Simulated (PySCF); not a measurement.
# CH4 (methane): wB97X-V/STO-3G

What is the vertical singlet–triplet gap of CH4 (methane) at wB97X-V/STO-3G? Input form: a Python script.

The calculation is run with PySCF 2.14.0.

11 further runs of the same task are left out: 2 that didn't finish, 9 set aside as unsound or not needed.

**What is known from experiment.**

For the antisymmetric C–H stretch $\nu_3$ of CH$_4$, operando infrared (DRIFTS) spectra give $3016\ \mathrm{cm^{-1}}$ at 503 K for product gas over a Ni–Ga/SiO$_2$ catalyst [1]. The methane band followed over Pd/CeO$_2$ at 473 K in an electric field is at $3016.6\ \mathrm{cm^{-1}}$ [2]. Raman spectra of a natural gas mixture enclosed in fluorite, at room temperature, put $\nu_3$ at $3013\ \mathrm{cm^{-1}}$, as a weak, broad peak [3]; that breadth may account for the difference. The same spectra show the symmetric stretch $\nu_1$ at $2911\ \mathrm{cm^{-1}}$ and the overtone $2\nu_2$ at $3064\ \mathrm{cm^{-1}}$ [3]. This $\nu_1$ is a few wavenumbers below the usual value for dilute methane.

Anharmonicity decides the comparison for the stretches: it lowers them by roughly 4 % from their harmonic values, far more than the spread in $\nu_3$.

The bend $\nu_2$ appears near $1535\ \mathrm{cm^{-1}}$ in coherent Raman spectra at room temperature and atmospheric pressure. This is the centre of an unresolved Q branch, which moves by about $5\ \mathrm{cm^{-1}}$ either way with probe delay [6], so it tests a calculated bend only to within several wavenumbers.

The rotational constants come from high-resolution infrared spectra of deuterated species and need the matching isotopic masses. In the ground vibrational state, $B_0$ is $3.880\ \mathrm{cm^{-1}}$ for CH$_3$D and $3.278 \pm 0.001\ \mathrm{cm^{-1}}$ for CD$_3$H [4]. For CH$_2$D$_2$, $A_0$, $B_0$ and $C_0$ are 4.303, 3.504 and $3.049\ \mathrm{cm^{-1}}$ [5]. The upper state of its C-type band, tentatively assigned as $\nu_3+\nu_6$, has $A$, $B$ and $C$ of 4.255, 3.590 and $3.151\ \mathrm{cm^{-1}}$ [5]; these do not describe the ground-state structure.

At the carbon K-edge, X-ray absorption of neutral CH$_4$ is strongest at 288.0 eV, assigned to C1s→3p. A weak feature at 287.0 eV is assigned to C1s→3s, made visible by vibronic coupling, and C1s→3d absorption begins at 288.7 eV, where the higher $n$p structure ends [7]. A dipole calculation at the fixed tetrahedral geometry gives the 3s line no intensity, so only its energy can be compared, and the measured peak includes vibrational excitation on top of the electronic transition.

Sources

[1] "Structure and Role of a Ga-Promoter in Ni-Based Catalysts for the Selective Hydrogenation of CO2 to Methanol" (2024, doi:10.1021/jacsau.3c00677)
[2] "Surface Protonics Promotes Catalysis" (2016, doi:10.1038/srep38007)
[3] "Phase transitions in natural C-O-H-N-S fluid inclusions - implications for gas mixtures and the behavior of solid H2S at low temperatures" (2021, doi:10.1038/s41467-021-27269-6)
[4] "Some Vibrational-Rotational Bands of Deuterated Methanes" (1959, doi:10.6028/jres.063A.007)
[5] "Analysis of Two Infrared Bands of CH2D2" (1963, doi:10.6028/jres.067A.004)
[6] "The ro-vibrational $\nu_2$ mode spectrum of methane investigated by ultrabroadband coherent Raman spectroscopy" (2023, arXiv:2307.12740)
[7] "Few-femtosecond electronic and structural rearrangements of CH$_4^+$ driven by the Jahn-Teller effect" (2023, arXiv:2311.14013)

The runs below aren't set against these values.

## (1) Starting point

CH4 has 5 atoms, charge 0, and is taken as a singlet. SMILES: `C`. Geometry: relaxed at PBE0-D4/def2-TZVP.

Bond lengths: C1–H2 1.090 Å, C1–H3 1.090 Å, C1–H4 1.090 Å, C1–H5 1.090 Å. Angles: H2–C1–H3 109.5°, H2–C1–H4 109.5°, H2–C1–H5 109.5°, H3–C1–H4 109.5°, H3–C1–H5 109.5°, H4–C1–H5 109.5°.

## (2) A single-point energy at wB97X-V/STO-3G

run.py reads:

```python
# C
from pyscf import gto, dft

system = gto.M(
    atom='''
C        0.000000       0.000000       0.000000
H        0.159000      -0.243200       1.050200
H       -1.006700       0.395200      -0.132900
H        0.119700      -0.899500      -0.603300
H        0.728100       0.747400      -0.313900
''',
    basis='sto-3g',
    max_memory=1860,
    verbose=4,
)

mf = dft.RKS(system)
mf.xc = 'wb97x-v'
mf.conv_tol = 1e-10
mf.grids.level = 5
mf.nlcgrids.level = 1
mf.kernel()
if not mf.converged:
    mf = mf.newton().run(mf.mo_coeff, mf.mo_occ)

energy = mf.e_tot
print('Final energy', energy)
```

Started as:

```bash
$ OMP_NUM_THREADS=1 python run.py
```

What it wrote:

```text
PySCF version 2.14.0

[INPUT] num. atoms = 5
[INPUT] num. electrons = 10
[INPUT] charge = 0
[INPUT] spin (= nelec alpha-beta = 2S) = 0
[INPUT] symmetry False subgroup None
[INPUT] Mole.unit = angstrom
[INPUT] Symbol           X                Y                Z      unit          X                Y                Z       unit  Magmom
[INPUT]  1 C      0.000000000000   0.000000000000   0.000000000000 AA    0.000000000000   0.000000000000   0.000000000000 Bohr   0.0
[INPUT]  2 H      0.159000000000  -0.243200000000   1.050200000000 AA    0.300466453806  -0.459581393494   1.984590376018 Bohr   0.0
[INPUT]  3 H     -1.006700000000   0.395200000000  -0.132900000000 AA   -1.902387289600   0.746819764428  -0.251144601955 Bohr   0.0
[INPUT]  4 H      0.119700000000  -0.899500000000  -0.603300000000 AA    0.226200217110  -1.699808649046  -1.140071770950 Bohr   0.0
[INPUT]  5 H      0.728100000000   0.747400000000  -0.313900000000 AA    1.375909591296   1.412381305500  -0.593185030501 Bohr   0.0

nuclear repulsion = 13.439764277917
number of shells = 7
number of NR pGTOs = 27
number of NR cGTOs = 9
basis = sto-3g
ecp = {}

******** <class 'pyscf.dft.rks.RKS'> ********
method = RKS
initial guess = minao
damping factor = 0
level_shift factor = 0
DIIS = <class 'pyscf.scf.diis.CDIIS'>
diis_start_cycle = 1
diis_space = 8
diis_damp = 0
SCF conv_tol = 1e-10
SCF conv_tol_grad = None
SCF max_cycles = 50
direct_scf = True
direct_scf_tol = 1e-13
XC library pyscf.dft.libxc version 7.0.0
    S. Lehtola, C. Steigemann, M. J.T. Oliveira, and M. A.L. Marques.,  SoftwareX 7, 1–5 (2018)
XC functionals = wb97x-v
    N. Mardirossian and M. Head-Gordon.,  Phys. Chem. Chem. Phys. 16, 9904-9924 (2014)
radial grids:
    Treutler-Ahlrichs [JCP 102, 346 (1995); DOI:10.1063/1.469408] (M4) radial grids

becke partition: Becke, JCP 88, 2547 (1988); DOI:10.1063/1.454033
pruning grids: <function nwchem_prune>
grids dens level: 5
symmetrized grids: False
atomic radii adjust function: <function treutler_atomic_radii_adjust>
** Following is NLC and NLC Grids **
NLC functional = wb97x-v
radial grids:
    Treutler-Ahlrichs [JCP 102, 346 (1995); DOI:10.1063/1.469408] (M4) radial grids

becke partition: Becke, JCP 88, 2547 (1988); DOI:10.1063/1.454033
pruning grids: <function nwchem_prune>
grids dens level: 1
symmetrized grids: False
atomic radii adjust function: <function treutler_atomic_radii_adjust>
small_rho_cutoff = 0
Set gradient conv threshold to 1e-05
Initial guess from minao.
tot grids = 137144
tot grids = 15072
init E= -39.8157177548238
  HOMO = -0.415418148359997  LUMO = 0.485941603657773  gap/eV = 24.52725
cycle= 1 E= -40.0250292154827  delta_E= -0.209  |g|= 0.0506  |ddm|= 2.17
  HOMO = -0.462226408690148  LUMO = 0.586673174719112  gap/eV = 28.54201
cycle= 2 E= -40.0257742267961  delta_E= -0.000745  |g|= 0.0162  |ddm|= 0.0877
  HOMO = -0.468863533099805  LUMO = 0.579287839942968  gap/eV = 28.52165
cycle= 3 E= -40.0258633810003  delta_E= -8.92e-05  |g|= 0.00382  |ddm|= 0.0242
  HOMO = -0.467929875127827  LUMO = 0.580407935559201  gap/eV = 28.52672
cycle= 4 E= -40.0258682969962  delta_E= -4.92e-06  |g|= 3.27e-05  |ddm|= 0.00644
  HOMO = -0.467941299532333  LUMO = 0.580395313300415  gap/eV = 28.52669
cycle= 5 E= -40.0258682973219  delta_E= -3.26e-10  |g|= 3.34e-08  |ddm|= 4.24e-05
  HOMO = -0.467941294983868  LUMO = 0.580395319041262  gap/eV = 28.52669
cycle= 6 E= -40.025868297322  delta_E= -5.68e-14  |g|= 5.04e-10  |ddm|= 4.73e-08
  HOMO = -0.467941295002763  LUMO = 0.580395319054015  gap/eV = 28.52669
Extra cycle  E= -40.0258682973219  delta_E= 2.84e-14  |g|= 1.05e-10  |ddm|= 8.85e-10
converged SCF energy = -40.0258682973219
Final energy -40.025868297321935
```

Run time: 6 s. Hardware: 1 thread of AMD EPYC 9R45 (Zen 5), shared host; peak memory 0.16 GiB.

## (3) The triplet at the same level

calc.py reads:

```python
from pyscf import gto, dft

mol = gto.M(
    atom=[
    ('C', (0.000000, -0.000000, -0.000000)),
    ('H', (0.159000, -0.243200, 1.050200)),
    ('H', (-1.006700, 0.395200, -0.132900)),
    ('H', (0.119700, -0.899500, -0.603300)),
    ('H', (0.728100, 0.747400, -0.313900)),
],
    max_memory=1860,
    verbose=3,
    charge=0,
    basis='sto-3g',
    spin=2,
)

mf = dft.UKS(mol, xc='wb97x-v')
mf.nlcgrids.level = 1
mf.conv_tol = 1e-10
mf.grids.level = 5
mf.kernel()
if not mf.converged:
    mf = mf.newton().run(mf.mo_coeff, mf.mo_occ)

energy = mf.e_tot
print(f'total energy: {energy:.8f} hartree')
```

Started as:

```bash
$ OMP_NUM_THREADS=1 python calc.py
```

What it wrote:

```text
WARN: HOMO 0.485941603657773 >= LUMO -0.415418148359997

WARN: HOMO 0.245038522123942 >= LUMO -0.12537528802501

WARN: HOMO 0.231370569508938 >= LUMO -0.130245231368973

WARN: HOMO 0.230842615374558 >= LUMO -0.124552399274333

WARN: HOMO 0.229002620680847 >= LUMO -0.122903902746339

WARN: HOMO 0.222138745597953 >= LUMO -0.123275166563505

WARN: HOMO 0.23643399842428 >= LUMO -0.125900750459576

WARN: HOMO 0.233514713430607 >= LUMO -0.126022276295113

WARN: HOMO 0.234765393244254 >= LUMO -0.128369984698145

WARN: HOMO 0.234201287070583 >= LUMO -0.12810307342977

WARN: HOMO 0.23092562984564 >= LUMO -0.126648635376478

WARN: HOMO 0.242795243098592 >= LUMO -0.134295023719997

WARN: HOMO 0.233024590245717 >= LUMO -0.127017854924155

WARN: HOMO 0.236002618783097 >= LUMO -0.129645852428311

WARN: HOMO 0.236955399614486 >= LUMO -0.130603908630397

WARN: HOMO 0.236681888513412 >= LUMO -0.130287229210737

WARN: HOMO 0.236834646487216 >= LUMO -0.130334857124841

WARN: HOMO 0.236666595878536 >= LUMO -0.13025902341592

WARN: HOMO 0.236689812709785 >= LUMO -0.130260990049934

WARN: HOMO 0.236688600011022 >= LUMO -0.130260831446945

WARN: HOMO 0.236688481512244 >= LUMO -0.130260775301719

WARN: HOMO 0.23668969065147 >= LUMO -0.130261116356269

WARN: HOMO 0.236689707055742 >= LUMO -0.130261039021

WARN: HOMO 0.236689774962518 >= LUMO -0.130260918652057

converged SCF energy = -39.3203789363106  <S^2> = 2.0038619  2S+1 = 3.0025735
total energy: -39.32037894 hartree
```

Wall time 18 s (1 thread of AMD EPYC 9R45 (Zen 5), shared host); peak memory 0.17 GiB.

## (4) What came out

At wB97X-V/STO-3G:

| quantity | value |
| --- | --- |
| singlet: total energy | -40.02587 Eh |
| singlet: dipole moment | 0.00 D |
| singlet: HOMO energy | -12.73 eV |
| singlet: LUMO energy | 15.79 eV |
| singlet: HOMO–LUMO gap | 28.53 eV |
| triplet: total energy | -39.32038 Eh |
| triplet: dipole moment | 0.00 D |
| triplet: ⟨S²⟩ | 2.004 |
| vertical energy of the triplet above the singlet | 19.197 eV |

**Reading.** At this shape the triplet lies 19.20 eV (443 kcal/mol) above the singlet. In a minimal basis such a difference can be off by several eV, whatever the method. Mulliken charges (singlet) run from -0.31 on C1 to +0.08 on H2. Mulliken charges (triplet) run from -0.22 on C1 to +0.05 on H3; they depend strongly on the basis.
